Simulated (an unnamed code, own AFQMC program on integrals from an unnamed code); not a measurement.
# CH4Si (singlet): quantum Monte Carlo beside coupled cluster at scale of all distances = 1.105, 6-31G, part 2 of 2

unnamed code, Gaussian basis, and an in-house AFQMC program on its integrals; all values are calculated; 6-31G, frozen cores.

**13. UHF**

in.yaml reads:

```yaml
crystal:
  periodic: [false, false, false]
  atoms:
    - {symbol: Si, position_ang: [0.000000, 0.000000, 0.585527]}
    - {symbol: C, position_ang: [0.000000, 0.000000, -1.291624]}
    - {symbol: H, position_ang: [0.000000, 1.375124, 1.467029]}
    - {symbol: H, position_ang: [0.000000, -1.375124, 1.467029]}
    - {symbol: H, position_ang: [0.000000, 1.013804, -1.929119]}
    - {symbol: H, position_ang: [0.000000, -1.013804, -1.929119]}
basis:
  gaussian: {orbitals: 6-31G}
magnetization: {spin_polarized: true, initial_magnetization: 0}
hamiltonian: {xc: hf}
output: {orbitals: {seedname: orbitals}}
```

Run with:

```bash
dft run in.yaml --threads 1 --pin off --events-out ev --progress --plain --max-ram 1382MiB
```

Standard output:

```text
Functional definition: HF
  name "HF"
  cite "Fock, Z. Phys. 61, 126 (1930) doi:10.1007/BF01340294"
  parent pbe
  exchange = exact_x
  correlation = 0
395 factors; integrals over basis functions are off by at most 2.8e-4 eV
mean field evaluation 1: about -8949.4488 eV, gradient 1.4e1 eV
mean field evaluation 2: about -8949.4484 eV, gradient 1.4e1 eV
mean field evaluation 4: about -8950.8327 eV, gradient 1.3e0 eV
mean field evaluation 8: about -8950.8669 eV, gradient 8.8e-4 eV
mean field evaluation 16: about -8951.3616 eV, gradient 1.0e-2 eV
mean field evaluation 32: about -8946.9300 eV, gradient 2.7e0 eV
mean field -8951.36143129 eV, -328.9564651494 hartree, gradient 4.1e-5 eV, S^2 0.668322; 2 other end points of the search recorded, 0 dependent functions left out
reference -8951.36143129 eV, -328.9564651494 hartree; 12, 12 occupied and 18, 18 virtual orbitals, 395 factors
Total energy: -8951.36143129 eV, -328.9564651494 hartree
```

Run time: 0.33 s. Hardware: 1 thread of Arm Neoverse V1, shared host.

From the report: ⟨S²⟩ of the determinant 0.668 (pure singlet: 0.00). The determinant is far from a pure spin state, so its energy mixes those of several spin states (harmless only where they are near-degenerate, as at dissociation).

**14. CCSD(T) on UHF**

in.yaml, as its differences from that of step 13:

```diff
@@ -12,3 +12,2 @@
 magnetization: {spin_polarized: true, initial_magnetization: 0}
-hamiltonian: {xc: hf}
-output: {orbitals: {seedname: orbitals}}
+correlation: {method: ccsd_t, electrons: outside_noble_gas, hamiltonian_folder: ham}
```

Launched as before.

Standard output, cut to the lines that bear on the results:

```text
Functional definition: HF
  name "HF"
  cite "Fock, Z. Phys. 61, 126 (1930) doi:10.1007/BF01340294"
  parent pbe
[...]
395 factors; integrals over basis functions are off by at most 2.8e-4 eV
[...]
mean field -8951.36143129 eV, -328.9564651494 hartree, gradient 2.4e-6 eV, S^2 0.668318; 4 other end points of the search recorded, 0 dependent functions left out
determinant -8951.36143129 eV, -328.9564651494 hartree, with singles and doubles -8956.39376452 eV, -329.1413999845 hartree
determinant -8950.86694205 eV, -328.9382930048 hartree, with singles and doubles -8956.44971589 eV, -329.1434561592 hartree
6 core orbitals not correlated: weight in the atoms' cores, before any rotation towards them, 1.000 or more for the frozen orbitals, at most 0.000 for the correlated occupied ones
reference -8951.36143129 eV, -328.9564651494 hartree; 6, 6 occupied and 18, 18 virtual orbitals, 395 factors
second order -3.63448787 eV of doubles, -0.00000000 eV of singles
cycle   1  -5.03014772 eV  change    2.2e-3 eV  update   6.0e-3
[...]
cycle  10  -5.05141443 eV  change    3.4e-6 eV  update   2.9e-6
perturbative correction -0.17177206 eV, -0.0063125068 hartree
Total energy: -8956.58461779 eV, -329.1484137127 hartree
```

It took 1.2 s on 1 thread of Arm Neoverse V1, shared host.

From the report: ⟨S²⟩ of the determinant 0.668 (pure singlet: 0.00); correlation -5.2232 eV; T1 0.086; largest double amplitude 0.28. The determinant is far from a pure spin state, so its energy mixes those of several spin states (harmless only where they are near-degenerate, as at dissociation).

This run also writes the integrals to the folder ham.

**15. CCSDT(Q) on UHF**

in.yaml, as its differences from that of step 14:

```diff
@@ -12,2 +12,2 @@
 magnetization: {spin_polarized: true, initial_magnetization: 0}
-correlation: {method: ccsd_t, electrons: outside_noble_gas, hamiltonian_folder: ham}
+correlation: {method: ccsdt_q, electrons: outside_noble_gas}
```

The command is unchanged.

Standard output, cut to the lines that bear on the results:

```text
Functional definition: HF
  name "HF"
  cite "Fock, Z. Phys. 61, 126 (1930) doi:10.1007/BF01340294"
  parent pbe
[...]
692 factors; integrals over basis functions are off by at most 8.8e-8 eV
[...]
mean field -8951.36154149 eV, -328.9564691991 hartree, gradient 2.4e-6 eV, S^2 0.668317; 4 other end points of the search recorded, 0 dependent functions left out
determinant -8951.36154149 eV, -328.9564691991 hartree, with singles and doubles -8956.39386558 eV, -329.1414036982 hartree
determinant -8950.86704820 eV, -328.9382969058 hartree, with singles and doubles -8956.44980976 eV, -329.1434596091 hartree
6 core orbitals not correlated: weight in the atoms' cores, before any rotation towards them, 1.000 or more for the frozen orbitals, at most 0.000 for the correlated occupied ones
reference -8951.36154149 eV, -328.9564691991 hartree; 6, 6 occupied and 18, 18 virtual orbitals, 692 factors
second order -3.63453709 eV of doubles, -0.00000000 eV of singles
cycle   1  -4.20870258 eV  change   -5.7e-1 eV  update   9.8e-2
[...]
cycle  18  -5.29049247 eV  change   -4.4e-7 eV  update   5.6e-7
perturbative correction -0.02228002 eV, -0.0008187757 hartree
Total energy: -8956.67431398 eV, -329.1517099870 hartree
```

Wall time 8 s (1 thread of Arm Neoverse V1, shared host).

From the report: ⟨S²⟩ of the determinant 0.668 (pure singlet: 0.00); correlation -5.3128 eV; T1 0.097; largest double amplitude 0.33. The determinant is far from a pure spin state, so its energy mixes those of several spin states (harmless only where they are near-degenerate, as at dissociation).

**16. Phaseless AFQMC, CISD trial on UHF**

It reads the integrals that the CCSD(T) run on this determinant wrote.

Run with:

```bash
afqmc ham --method phaseless --trial cisd --walkers 180 --populations 1 --least-time 40 --time-step 0.005 --steps-per-block 50 --equilibration-blocks 28 --max-blocks 300 --target-error 0.00042 --factor-cut 1e-05 --start spin_pure --seed 6912 --release-times 0.24,0.51,0.99,1.62,2.4 --release-step 0.03 --release-every 4 --taylor-order 6
```

Standard output:

```text
orbitals 24  electrons 6 6  factors 166 of 395
reference energy -328.95646515 Eh
CCSD correlation -0.18563587 Eh in 15 cycles, weight of the determinant in the CISD state 0.6837
energy of the start -329.102863 Eh
 block  time / (1/Eh)  mean weight  energy / Eh
     1     0.250  1.0010  -329.115047
     2     0.500  0.9997  -329.124409
     3     0.750  1.0004  -329.128184
     4     1.000  0.9995  -329.137126
     5     1.250  0.9995  -329.141383
     6     1.500  0.9991  -329.136680
     7     1.750  1.0006  -329.142147
     8     2.000  0.9992  -329.143697
     9     2.250  0.9998  -329.140460
    10     2.500  0.9998  -329.147422
    13     3.250  0.9993  -329.150621
    17     4.250  0.9991  -329.146851
    21     5.250  0.9988  -329.153252
    25     6.250  0.9999  -329.163937
    29     7.250  1.0004  -329.151339
    33     8.250  1.0004  -329.153939
    37     9.250  0.9998  -329.152977
    41    10.250  1.0009  -329.152431
    45    11.250  0.9998  -329.152760
    49    12.250  0.9990  -329.146622
    53    13.250  1.0009  -329.148727
    57    14.250  1.0008  -329.149392
    61    15.250  0.9998  -329.153582
    65    16.250  1.0011  -329.156785
    69    17.250  1.0004  -329.147386
    73    18.250  1.0001  -329.151179
    77    19.250  1.0002  -329.146852
    81    20.250  1.0010  -329.152728
    85    21.250  1.0007  -329.147645
    89    22.250  1.0007  -329.155825
    93    23.250  1.0006  -329.152896
    97    24.250  1.0004  -329.149173
   101    25.250  0.9993  -329.149457
   105    26.250  1.0002  -329.151581
   109    27.250  1.0001  -329.144740
   113    28.250  0.9999  -329.150873
   117    29.250  0.9998  -329.146957
   121    30.250  0.9984  -329.148175
   125    31.250  0.9999  -329.149561
   129    32.250  0.9995  -329.152191
   133    33.250  1.0005  -329.151397
   137    34.250  0.9996  -329.147835
   141    35.250  0.9995  -329.151241
   145    36.250  1.0008  -329.146076
   149    37.250  1.0010  -329.146448
   153    38.250  0.9995  -329.146492
   157    39.250  0.9996  -329.147044
   161    40.250  0.9999  -329.153691
   165    41.250  0.9995  -329.144851
   169    42.250  1.0008  -329.152718
   173    43.250  1.0007  -329.153132
   177    44.250  0.9996  -329.156500
   181    45.250  1.0003  -329.149434
   185    46.250  0.9998  -329.152810
blocks merged  error / Eh  count
     1  0.000297  160
     2  0.000355  80
     4  0.000398  40
     8  0.000390  20
    16  0.000412  10
released: time / (1/Eh)  energy / Eh  error  mean overlap
  0.24  -329.149963  0.000507  1.0110
  0.51  -329.150738  0.000715  1.0072
  0.99  -329.151548  0.000560  1.0012
  1.62  -329.150888  0.000610  1.0062
  2.40  -329.151117  0.000724  1.0115
energy -329.150831 +/- 0.000398 Eh
```

Energy -8956.6504 ± 0.0108 eV. Caveats: constraint bias not in the error.

**17. Phaseless AFQMC, single-determinant trial on UHF**

It reads the integrals that the CCSD(T) run on this determinant wrote.

Run with:

```bash
afqmc ham --method phaseless --trial hf --walkers 360 --populations 1 --least-time 40 --time-step 0.005 --steps-per-block 20 --equilibration-blocks 112 --max-blocks 600 --target-error 0.00126 --factor-cut 1e-05 --start spin_pure --seed 1371 --taylor-order 6
```

Standard output:

```text
orbitals 24  electrons 6 6  factors 166 of 395
reference energy -328.95646515 Eh
CCSD correlation -0.18563587 Eh in 15 cycles, weight of the determinant in the CISD state 0.6837
energy of the start -328.969295 Eh
 block  time / (1/Eh)  mean weight  energy / Eh
     1     0.100  1.0009  -328.997325
     2     0.200  1.0005  -329.019033
     3     0.300  1.0014  -329.040873
     4     0.400  1.0015  -329.061530
     5     0.500  1.0012  -329.067259
     6     0.600  1.0008  -329.078349
     7     0.700  1.0010  -329.090089
     8     0.800  1.0005  -329.101743
     9     0.900  1.0011  -329.105507
    10     1.000  1.0003  -329.110881
    18     1.800  1.0011  -329.130413
    35     3.500  1.0010  -329.161443
    52     5.200  1.0000  -329.155315
    69     6.900  1.0001  -329.150000
    86     8.600  1.0010  -329.143485
   103    10.300  0.9998  -329.147274
   120    12.000  1.0006  -329.162983
   137    13.700  1.0008  -329.166159
   154    15.400  1.0004  -329.138572
   171    17.100  1.0000  -329.167332
   188    18.800  1.0000  -329.174006
   205    20.500  1.0001  -329.152348
   222    22.200  1.0007  -329.158266
   239    23.900  1.0005  -329.146027
   256    25.600  1.0003  -329.133308
   273    27.300  1.0004  -329.137795
   290    29.000  1.0002  -329.169290
   307    30.700  1.0009  -329.175700
   324    32.400  1.0005  -329.174454
   341    34.100  0.9991  -329.139900
   358    35.800  1.0004  -329.170660
   375    37.500  1.0000  -329.142755
   392    39.200  1.0006  -329.144014
   409    40.900  0.9998  -329.140020
   426    42.600  1.0009  -329.159030
   443    44.300  0.9992  -329.149521
   460    46.000  1.0003  -329.143526
   477    47.700  0.9992  -329.134239
   494    49.400  1.0002  -329.156226
   511    51.100  0.9996  -329.150743
   528    52.800  1.0005  -329.176079
   545    54.500  1.0005  -329.165408
   562    56.200  0.9997  -329.171725
   579    57.900  1.0000  -329.162689
   596    59.600  0.9999  -329.169763
   613    61.300  0.9993  -329.155752
   630    63.000  0.9995  -329.137012
   647    64.700  0.9995  -329.141657
   664    66.400  0.9997  -329.160222
   681    68.100  0.9991  -329.143827
   698    69.800  1.0005  -329.156546
blocks merged  error / Eh  count
     1  0.000485  600
     2  0.000654  300
     4  0.000877  150
     8  0.001138  75
    16  0.001400  37
    32  0.001696  18
    64  0.001923  9
energy -329.153595 +/- 0.001696 Eh
```

Energy -8956.7256 ± 0.0462 eV. Caveats: constraint bias not in the error.

**18. Free-projection AFQMC, CISD trial on UHF**

It reads the integrals that the CCSD(T) run on this determinant wrote.

Run with:

```bash
afqmc ham --method free --trial cisd --walkers 180 --time-step 0.03 --max-blocks 80 --target-error 0.00042 --factor-cut 1e-05 --seed 4658 --times 0,0.21,0.42,0.81,1.2,1.8,2.4,3 --taylor-order 8
```

Standard output:

```text
orbitals 24  electrons 6 6  factors 166 of 395
reference energy -328.95646515 Eh
CCSD correlation -0.18563587 Eh in 15 cycles, weight of the determinant in the CISD state 0.6837
repeat  energy at the last time / Eh  error
    10  -329.150716  0.001296
    20  -329.150360  0.000813
    30  -329.150269  0.000671
    40  -329.150019  0.000604
    50  -329.150049  0.000592
    60  -329.149963  0.000580
    70  -329.150127  0.000529
    80  -329.149846  0.000505
time / (1/Eh)  energy / Eh  error  mean overlap
  0.00  -329.141877  0.000296  1.4616
  0.21  -329.144928  0.000278  1.4629
  0.42  -329.146391  0.000321  1.4673
  0.81  -329.148156  0.000326  1.4737
  1.20  -329.149209  0.000371  1.4760
  1.80  -329.149430  0.000478  1.4863
  2.40  -329.150310  0.000464  1.4917
  3.00  -329.149846  0.000505  1.5030
energy -329.149846 +/- 0.000505 Eh
```

Energy -8956.6236 ± 0.0137 eV. Caveats: remainder of the start not in the error; start is not spin pure.

**19. All levels side by side**

On the RHF determinant, counted from CCSDT(Q) (a yardstick, not exact):

| level | energy (eV) | from CCSDT(Q) (meV) | statistical error (meV) |
| --- | --- | --- | --- |
| HF | -8950.8669 | +5804.1 |  |
| MP2 | -8955.5405 | +1130.6 |  |
| CCSD | -8956.4496 | +221.5 |  |
| CCSD(T) | -8956.6404 | +30.7 |  |
| CCSDT(Q) | -8956.6711 | 0.0 |  |
| Phaseless AFQMC, CISD trial, step 0.005, 180 walkers | -8956.6412 | +29.9 | 15.8 |
| Phaseless AFQMC, single-determinant trial, step 0.005, 360 walkers | -8956.5747 | +96.4 | 43.9 |
| Free-projection AFQMC, CISD trial, step 0.03, 180 walkers | -8956.6761 | -5.1 | 11.4 |

On the UHF determinant, counted from CCSDT(Q) (a yardstick, not exact):

| level | energy (eV) | from CCSDT(Q) (meV) | statistical error (meV) |
| --- | --- | --- | --- |
| HF | -8951.3614 | +5312.9 |  |
| MP2 | -8954.9959 | +1678.4 |  |
| CCSD | -8956.4128 | +261.5 |  |
| CCSD(T) | -8956.5846 | +89.7 |  |
| CCSDT(Q) | -8956.6743 | 0.0 |  |
| Phaseless AFQMC, CISD trial, step 0.005, 180 walkers | -8956.6504 | +23.9 | 10.8 |
| Phaseless AFQMC, single-determinant trial, step 0.005, 360 walkers | -8956.7256 | -51.3 | 46.2 |
| Free-projection AFQMC, CISD trial, step 0.03, 180 walkers | -8956.6236 | +50.7 | 13.7 |

The functionals' totals stand on their own zeros and serve differences with other points: PBE -8970.187 eV; r2SCAN -8974.181 eV; PBE0 -8970.795 eV; B3LYP -8976.306 eV; wB97M-V -8974.057 eV; B2PLYP -8969.665 eV.

**20. Results**

What follows sums up all 2 parts.

| quantity | value |
| --- | --- |
| CCSD(T) on RHF from CCSDT(Q) | +30.7 meV |
| Phaseless AFQMC, CISD trial on RHF from CCSDT(Q) | +29.9 ± 15.8 meV |
| Phaseless AFQMC, single-determinant trial on RHF from CCSDT(Q) | +96.4 ± 43.9 meV |
| Free-projection AFQMC, CISD trial on RHF from CCSDT(Q) | -5.1 ± 11.4 meV |
| CCSD(T) on UHF from CCSDT(Q) | +89.7 meV |
| Phaseless AFQMC, CISD trial on UHF from CCSDT(Q) | +23.9 ± 10.8 meV |
| Phaseless AFQMC, single-determinant trial on UHF from CCSDT(Q) | -51.3 ± 46.2 meV |
| Free-projection AFQMC, CISD trial on UHF from CCSDT(Q) | +50.7 ± 13.7 meV |

What this shows: On RHF the phaseless walk with the CISD trial lies +29.9 meV from CCSDT(Q), within three error bars. Free projection has no constraint; at the last time it gives -5.1 ± 11.4 meV. On UHF the phaseless walk with the CISD trial lies +23.9 meV from CCSDT(Q), within three error bars. Free projection has no constraint; at the last time it gives +50.7 ± 13.7 meV, and from a start that isn't spin pure other spins can mix in. Error bars are statistical and leave out the constraint, the time step and what remains of the start.
